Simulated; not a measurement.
# Al₂H₂ (quintet): wave-function methods side by side, cc-pVDZ, part 2 of 2

Gaussian basis; cc-pVDZ, core rule «outside noble gas», up to 10 orbitals frozen.

### 9 CCSDTQ on ROHF

The input, in.yaml:

```yaml
crystal:
  periodic: [false, false, false]
  atoms:
    - {symbol: Al, position_ang: [0.000000, 0.000000, -1.200958]}
    - {symbol: Al, position_ang: [0.000000, 0.000000, 1.344142]}
    - {symbol: H, position_ang: [0.000000, 1.418400, -1.916458]}
    - {symbol: H, position_ang: [0.000000, -1.418400, -1.916458]}
basis:
  gaussian: {orbitals: cc-pVDZ}
magnetization: {spin_polarized: false, initial_magnetization: 4}
correlation: {method: ccsdtq, electrons: outside_noble_gas}
```

On the command line:

```
$ dft run in.yaml --threads 2 --pin off --events-out ev --progress --plain --max-ram 16896MiB --backend cuda --devices 0, --max-vram 18GiB
```

The program printed:

```text
Functional definition: HF
  name "HF"
  cite "Fock, Z. Phys. 61, 126 (1930) doi:10.1007/BF01340294"
  parent pbe
  exchange = exact_x
  correlation = 0
859 factors; integrals over basis functions are off by at most 1.5e-7 eV
mean field evaluation 1: about -13189.1610 eV, gradient 9.9e0 eV
mean field evaluation 2: about -13189.1650 eV, gradient 9.9e0 eV
mean field evaluation 4: about -13191.6669 eV, gradient 9.4e0 eV
mean field evaluation 8: about -13193.0623 eV, gradient 8.2e-2 eV
mean field evaluation 16: about -13191.6611 eV, gradient 9.4e0 eV
mean field evaluation 32: about -13190.6322 eV, gradient 1.3e0 eV
mean field evaluation 64: about -13190.9335 eV, gradient 4.3e-3 eV
mean field evaluation 96: about -13187.7655 eV, gradient 6.6e-4 eV
mean field evaluation 128: about -13190.9335 eV, gradient 4.3e-3 eV
mean field evaluation 160: about -13187.7317 eV, gradient 7.6e-1 eV
mean field evaluation 192: about -13188.1961 eV, gradient 9.2e-4 eV
mean field evaluation 224: about -13188.8106 eV, gradient 8.0e-3 eV
mean field evaluation 256: about -13190.4263 eV, gradient 1.4e-6 eV
mean field -13193.06256880 eV, -484.8361068243 hartree, gradient 9.4e-7 eV, S^2 6.000000; 7 other end points of the search recorded, 0 dependent functions left out
determinant -13193.06256880 eV, -484.8361068243 hartree, with singles and doubles -13195.83029620 eV, -484.9378189303 hartree
determinant -13190.93353418 eV, -484.7578662453 hartree, with singles and doubles -13193.82272503 eV, -484.8640420507 hartree
determinant -13190.42626455 eV, -484.7392244302 hartree, with singles and doubles -13194.32532578 eV, -484.8825122874 hartree
determinant -13189.84525380 eV, -484.7178726788 hartree, with singles and doubles -13192.92969223 eV, -484.8312237007 hartree
determinant -13189.60487444 eV, -484.7090389002 hartree, with singles and doubles -13193.41852428 eV, -484.8491879469 hartree
10 core orbitals not correlated: weight in the atoms' cores, before any rotation towards them, 1.000 or more for the frozen orbitals, at most 0.000 for the correlated occupied ones
reference -13193.06256880 eV, -484.8361068243 hartree; 6, 2 occupied and 30, 34 virtual orbitals, 859 factors
second order -2.03692454 eV of doubles, -0.00884225 eV of singles
cycle   1  -2.53155043 eV  change   -4.9e-1 eV  update   6.8e-2
cycle   2  -2.80880439 eV  change   -2.8e-1 eV  update   3.3e-2
cycle   3  -2.83397942 eV  change   -2.5e-2 eV  update   1.6e-2
cycle   4  -2.85193654 eV  change   -1.8e-2 eV  update   9.4e-3
cycle   5  -2.85478301 eV  change   -2.8e-3 eV  update   5.0e-3
cycle   6  -2.85522253 eV  change   -4.4e-4 eV  update   2.7e-3
cycle   7  -2.85649119 eV  change   -1.3e-3 eV  update   1.4e-3
cycle   8  -2.85734502 eV  change   -8.5e-4 eV  update   7.7e-4
cycle   9  -2.85740047 eV  change   -5.5e-5 eV  update   4.2e-4
cycle  10  -2.85728993 eV  change    1.1e-4 eV  update   2.1e-4
cycle  11  -2.85728303 eV  change    6.9e-6 eV  update   1.2e-4
cycle  12  -2.85731188 eV  change   -2.9e-5 eV  update   7.8e-5
cycle  13  -2.85735362 eV  change   -4.2e-5 eV  update   4.5e-5
cycle  14  -2.85735780 eV  change   -4.2e-6 eV  update   2.7e-5
cycle  15  -2.85734111 eV  change    1.7e-5 eV  update   1.6e-5
cycle  16  -2.85733365 eV  change    7.5e-6 eV  update   8.9e-6
cycle  17  -2.85733137 eV  change    2.3e-6 eV  update   4.7e-6
cycle  18  -2.85733265 eV  change   -1.3e-6 eV  update   2.5e-6
cycle  19  -2.85733391 eV  change   -1.3e-6 eV  update   1.4e-6
cycle  20  -2.85733454 eV  change   -6.3e-7 eV  update   8.9e-7
cycle  21  -2.85733488 eV  change   -3.4e-7 eV  update   5.4e-7
Total energy: -13195.91990368 eV, -484.9411119445 hartree
```

Wall time 35 s (1 × H100 (card shared with other runs) with 2 threads of AMD EPYC 7R13, shared host); peak host memory 0.91 GiB.

From the report: correlation -2.8573 eV; T1 0.028; largest double amplitude 0.06.

### 10 CCSDTQ on UHF

Changes to in.yaml since step 9:

```diff
@@ -9,3 +9,3 @@
   gaussian: {orbitals: cc-pVDZ}
-magnetization: {spin_polarized: false, initial_magnetization: 4}
+magnetization: {spin_polarized: true, initial_magnetization: 4}
 correlation: {method: ccsdtq, electrons: outside_noble_gas}
```

The command is unchanged.

The program printed:

```text
Functional definition: HF
  name "HF"
  cite "Fock, Z. Phys. 61, 126 (1930) doi:10.1007/BF01340294"
  parent pbe
  exchange = exact_x
  correlation = 0
859 factors; integrals over basis functions are off by at most 1.5e-7 eV
mean field evaluation 1: about -13189.4754 eV, gradient 8.6e0 eV
mean field evaluation 2: about -13189.4803 eV, gradient 8.6e0 eV
mean field evaluation 4: about -13190.8049 eV, gradient 1.6e0 eV
mean field evaluation 8: about -13190.9219 eV, gradient 1.7e-1 eV
mean field evaluation 16: about -13190.9701 eV, gradient 6.2e-1 eV
mean field evaluation 32: about -13190.9220 eV, gradient 1.7e-1 eV
mean field evaluation 64: about -13190.8388 eV, gradient 1.1e0 eV
mean field evaluation 96: about -13190.0718 eV, gradient 2.6e-3 eV
mean field evaluation 128: about -13190.9738 eV, gradient 1.9e-3 eV
mean field evaluation 160: about -13189.0422 eV, gradient 8.0e-1 eV
mean field evaluation 192: about -13187.9127 eV, gradient 4.1e-2 eV
mean field evaluation 224: about -13188.5937 eV, gradient 1.2e0 eV
mean field -13193.07931965 eV, -484.8367224067 hartree, gradient 1.0e-6 eV, S^2 6.002572; 6 other end points of the search recorded, 0 dependent functions left out
determinant -13193.07931965 eV, -484.8367224067 hartree, with singles and doubles -13195.83110309 eV, -484.9378485829 hartree
determinant -13190.97384724 eV, -484.7593477228 hartree, with singles and doubles -13193.82346419 eV, -484.8640692142 hartree
determinant -13190.92462022 eV, -484.7575386631 hartree, with singles and doubles -13194.34128057 eV, -484.8830986152 hartree
determinant -13190.07181957 eV, -484.7261988173 hartree, with singles and doubles -13193.43507814 eV, -484.8497962901 hartree
determinant -13189.87281709 eV, -484.7188856112 hartree, with singles and doubles -13192.93158017 eV, -484.8312930810 hartree
10 core orbitals not correlated: weight in the atoms' cores, before any rotation towards them, 1.000 or more for the frozen orbitals, at most 0.000 for the correlated occupied ones
reference -13193.07931965 eV, -484.8367224067 hartree; 6, 2 occupied and 30, 34 virtual orbitals, 859 factors
second order -2.03316268 eV of doubles, -0.00000000 eV of singles
cycle   1  -2.51779038 eV  change   -4.8e-1 eV  update   6.8e-2
cycle   2  -2.79389528 eV  change   -2.8e-1 eV  update   3.3e-2
cycle   3  -2.81802739 eV  change   -2.4e-2 eV  update   1.5e-2
cycle   4  -2.83567219 eV  change   -1.8e-2 eV  update   9.3e-3
cycle   5  -2.83870656 eV  change   -3.0e-3 eV  update   4.9e-3
cycle   6  -2.83905291 eV  change   -3.5e-4 eV  update   2.7e-3
cycle   7  -2.84016577 eV  change   -1.1e-3 eV  update   1.4e-3
cycle   8  -2.84096179 eV  change   -8.0e-4 eV  update   7.5e-4
cycle   9  -2.84103510 eV  change   -7.3e-5 eV  update   4.2e-4
cycle  10  -2.84093933 eV  change    9.6e-5 eV  update   2.0e-4
cycle  11  -2.84093961 eV  change   -2.8e-7 eV  update   1.2e-4
cycle  12  -2.84097294 eV  change   -3.3e-5 eV  update   7.6e-5
cycle  13  -2.84101509 eV  change   -4.2e-5 eV  update   4.4e-5
cycle  14  -2.84101803 eV  change   -2.9e-6 eV  update   2.6e-5
cycle  15  -2.84100004 eV  change    1.8e-5 eV  update   1.6e-5
cycle  16  -2.84099206 eV  change    8.0e-6 eV  update   8.6e-6
cycle  17  -2.84098953 eV  change    2.5e-6 eV  update   4.7e-6
cycle  18  -2.84099069 eV  change   -1.2e-6 eV  update   2.5e-6
cycle  19  -2.84099187 eV  change   -1.2e-6 eV  update   1.4e-6
cycle  20  -2.84099240 eV  change   -5.3e-7 eV  update   8.0e-7
cycle  21  -2.84099266 eV  change   -2.6e-7 eV  update   5.0e-7
Total energy: -13195.92031231 eV, -484.9411269612 hartree
```

It took 24 s on 1 × H100 (card shared with other runs) with 2 threads of AMD EPYC 7R13, shared host; peak host memory 0.91 GiB.

From the report: ⟨S²⟩ of the determinant 6.003 (pure quintet: 6.00); correlation -2.8410 eV; T1 0.026; largest double amplitude 0.06.

### 11 CASSCF and MRCISD+Q, 8 electrons in 10 orbitals

Changes to in.yaml since step 10:

```diff
@@ -9,3 +9,3 @@
   gaussian: {orbitals: cc-pVDZ}
-magnetization: {spin_polarized: true, initial_magnetization: 4}
-correlation: {method: ccsdtq, electrons: outside_noble_gas}
+magnetization: {spin_polarized: false, initial_magnetization: 4}
+correlation: {method: fic_mrcisd_q, electrons: outside_noble_gas, active_space: {window: {electrons: 8, orbitals: 10}, shells: [{species: Al, l: s, shell: 3}, {species: Al, l: p, shell: 3}, {species: H, l: s, shell: 1}]}}
```

On the command line:

```
$ dft run in.yaml --threads 1 --pin off --events-out ev --progress --plain --max-ram 2816MiB --backend cpu
```

The program printed:

```text
Functional definition: HF
  name "HF"
  cite "Fock, Z. Phys. 61, 126 (1930) doi:10.1007/BF01340294"
  parent pbe
  exchange = exact_x
  correlation = 0
859 factors; integrals over basis functions are off by at most 1.5e-7 eV
mean field evaluation 1: about -13189.1610 eV, gradient 9.9e0 eV
mean field evaluation 2: about -13189.1650 eV, gradient 9.9e0 eV
mean field evaluation 4: about -13191.6667 eV, gradient 9.4e0 eV
mean field evaluation 8: about -13193.0623 eV, gradient 8.2e-2 eV
mean field evaluation 16: about -13190.3750 eV, gradient 1.1e0 eV
mean field evaluation 32: about -13189.5733 eV, gradient 1.0e0 eV
mean field -13193.06256880 eV, -484.8361068243 hartree, gradient 9.4e-7 eV, S^2 6.000000; 4 other end points of the search recorded, 0 dependent functions left out
reference -13193.06256880 eV, -484.8361068243 hartree; 16, 12 occupied and 30, 34 virtual orbitals, 859 factors
state -13194.07970977 eV, -484.8734860657 hartree
contracted CI cycle   1: correlation 0.00000000 eV, 0.0000000000 hartree, residual 8.76e0 eV
contracted CI cycle   2: correlation -1.63565809 eV, -0.0601093260 hartree, residual 1.87e0 eV
contracted CI cycle   3: correlation -1.71954403 eV, -0.0631920775 hartree, residual 4.94e-1 eV
contracted CI cycle   4: correlation -1.72431910 eV, -0.0633675582 hartree, residual 1.21e-1 eV
contracted CI cycle   5: correlation -1.72461798 eV, -0.0633785418 hartree, residual 3.54e-2 eV
contracted CI cycle   6: correlation -1.72464537 eV, -0.0633795482 hartree, residual 1.06e-2 eV
contracted CI cycle   7: correlation -1.72464775 eV, -0.0633796357 hartree, residual 3.00e-3 eV
contracted CI cycle   8: correlation -1.72464793 eV, -0.0633796425 hartree, residual 8.81e-4 eV
state -13194.07970977 eV, -484.8734860657 hartree; corrected -13195.89265161 eV, -484.9401104494 hartree
Total energy: -13195.89265161 eV, -484.9401104494 hartree
Checks for a lower state left out: starts, orbital_swaps
```

Run time: 8.5 s. Hardware: 1 thread of AMD EPYC 7R13, shared host; peak memory 0.59 GiB.

From the report: 2,410 determinants; active occupations 1.98, 1.97, 1.00, 1.00, 0.99, 0.99, 0.03, 0.02, 0.01, 0.01.

### 12 CASSCF and NEVPT2, 8 electrons in 10 orbitals

The input, in.yaml:

```yaml
crystal:
  periodic: [false, false, false]
  atoms:
    - {symbol: Al, position_ang: [0.000000, 0.000000, -1.200958]}
    - {symbol: Al, position_ang: [0.000000, 0.000000, 1.344142]}
    - {symbol: H, position_ang: [0.000000, 1.418400, -1.916458]}
    - {symbol: H, position_ang: [0.000000, -1.418400, -1.916458]}
basis:
  gaussian: {orbitals: cc-pVDZ}
magnetization: {spin_polarized: false, initial_magnetization: 4}
correlation: {method: sc_nevpt2, electrons: outside_noble_gas, active_space: {window: {electrons: 8, orbitals: 10}, shells: [{species: Al, l: s, shell: 3}, {species: Al, l: p, shell: 3}, {species: H, l: s, shell: 1}]}}
```

The command is unchanged.

The program printed:

```text
Functional definition: HF
  name "HF"
  cite "Fock, Z. Phys. 61, 126 (1930) doi:10.1007/BF01340294"
  parent pbe
  exchange = exact_x
  correlation = 0
859 factors; integrals over basis functions are off by at most 1.5e-7 eV
mean field evaluation 1: about -13189.1610 eV, gradient 9.9e0 eV
mean field evaluation 2: about -13189.1650 eV, gradient 9.9e0 eV
mean field evaluation 4: about -13191.6667 eV, gradient 9.4e0 eV
mean field evaluation 8: about -13193.0623 eV, gradient 8.2e-2 eV
mean field evaluation 16: about -13190.3750 eV, gradient 1.1e0 eV
mean field evaluation 32: about -13189.5733 eV, gradient 1.0e0 eV
mean field -13193.06256880 eV, -484.8361068243 hartree, gradient 9.4e-7 eV, S^2 6.000000; 4 other end points of the search recorded, 0 dependent functions left out
reference -13193.06256880 eV, -484.8361068243 hartree; 16, 12 occupied and 30, 34 virtual orbitals, 859 factors
state -13194.07970977 eV, -484.8734860657 hartree
state -13194.07970977 eV, -484.8734860657 hartree; corrected -13195.24084357 eV, -484.9161569455 hartree
Total energy: -13195.24084357 eV, -484.9161569455 hartree
Checks for a lower state left out: starts, orbital_swaps
```

Run time: 4.3 s. Hardware: 1 thread of AMD EPYC 7R13, shared host.

From the report: 2,410 determinants; active occupations 1.98, 1.97, 1.00, 1.00, 0.99, 0.99, 0.03, 0.02, 0.01, 0.01.

### 13 Natural occupations

Natural occupations of the CASSCF valence state about the gap (report; correlated orbitals 1 to 10): 1.977, 1.967, 1.002, 0.999, 0.991, 0.991, 0.032, 0.018, 0.012, 0.010. The count of effectively unpaired electrons, Σ n²(2 − n)², is 4.01; a single determinant of this spin has 4.

### 14 All levels against the top one

The yardstick is UCCSDTQ, where the cluster series has nearly closed. Rows without a time come out of other runs: HF, MP2 and CCSD of CCSD(T), CCSDT of CCSDT(Q), CASSCF and MRCISD of the multireference runs.

Differences are taken before rounding.

```tsv
method	energy from the lowest RHF (kcal/mol)	from UCCSDTQ (kcal/mol)	time
RHF	0.00	+65.90	
UHF	-0.39	+65.52	
RMP2	-47.18	+18.73	
UMP2	-47.27	+18.63	
CISD	-61.14	+4.77	7 s
RCCSD	-63.83	+2.07	
UCCSD	-63.85	+2.05	
RCCSD(T)	-65.22	+0.68	2.5 s
UCCSD(T)	-65.23	+0.67	2.7 s
BCCD(T)	-65.24	+0.66	7 s
RCCSDT	-65.83	+0.08	
UCCSDT	-65.83	+0.07	
RCCSDT(Q)	-65.88	+0.03	12 s
UCCSDT(Q)	-65.89	+0.01	21 s
RCCSDTQ	-65.89	+0.01	35 s (GPU)
UCCSDTQ	-65.90	0	24 s (GPU)
CASSCF valence	-23.46	+42.45	
NEVPT2 valence	-50.23	+15.67	4.3 s
MRCISD valence	-63.23	+2.67	
MRCISD+Q valence	-65.27	+0.64	8.5 s
```

Some runs used a GPU and others CPU threads alone; cost is compared among the CPU runs only.

Among the levels timed on like hardware, those that no quicker one beats, quickest first: RCCSD(T) (2.5 s, +0.68 kcal/mol); UCCSD(T) (2.7 s, +0.67 kcal/mol); BCCD(T) (7 s, +0.66 kcal/mol); MRCISD+Q valence (8.5 s, +0.64 kcal/mol); RCCSDT(Q) (12 s, +0.03 kcal/mol); UCCSDT(Q) (21 s, +0.01 kcal/mol).

### 15 Results

What follows sums up all 2 parts.

```
                         quantity                                                                                         value
     UCCSDTQ below the RHF energy                                                                                    -2.8578 eV
                RMP2 from UCCSDTQ                                                                               +18.73 kcal/mol
                UMP2 from UCCSDTQ                                                                               +18.63 kcal/mol
               RCCSD from UCCSDTQ                                                                                +2.07 kcal/mol
            RCCSD(T) from UCCSDTQ                                                                                +0.68 kcal/mol
            UCCSD(T) from UCCSDTQ                                                                                +0.67 kcal/mol
           RCCSDT(Q) from UCCSDTQ                                                                                +0.03 kcal/mol
           UCCSDT(Q) from UCCSDTQ                                                                                +0.01 kcal/mol
      NEVPT2 valence from UCCSDTQ                                                                               +15.67 kcal/mol
    MRCISD+Q valence from UCCSDTQ                                                                                +0.64 kcal/mol
levels within 1 kcal/mol (43 meV)  RCCSD(T), UCCSD(T), BCCD(T), RCCSDT, UCCSDT, RCCSDT(Q), UCCSDT(Q), RCCSDTQ, MRCISD+Q valence
                    T1 diagnostic                                                                                         0.025
   effectively unpaired electrons                                                                                          4.01
```

**Reading.** RCCSD(T) lands +0.68 kcal/mol from the yardstick (1.0 % of the correlation energy). One determinant dominates. Of the multireference levels listed MRCISD+Q valence comes nearest in total energy (+0.64 kcal/mol), which doesn't show that its space is the better one. These misses are within one basis, not against nature; the frozen cores of restricted and unrestricted runs differ, which can shift their rows.

UCCSDT(Q) reaches 0.01 kcal/mol from the reference in 21 s; the quickest level in the cost chart, RCCSD(T), takes 2.5 s and misses by 0.68 kcal/mol.
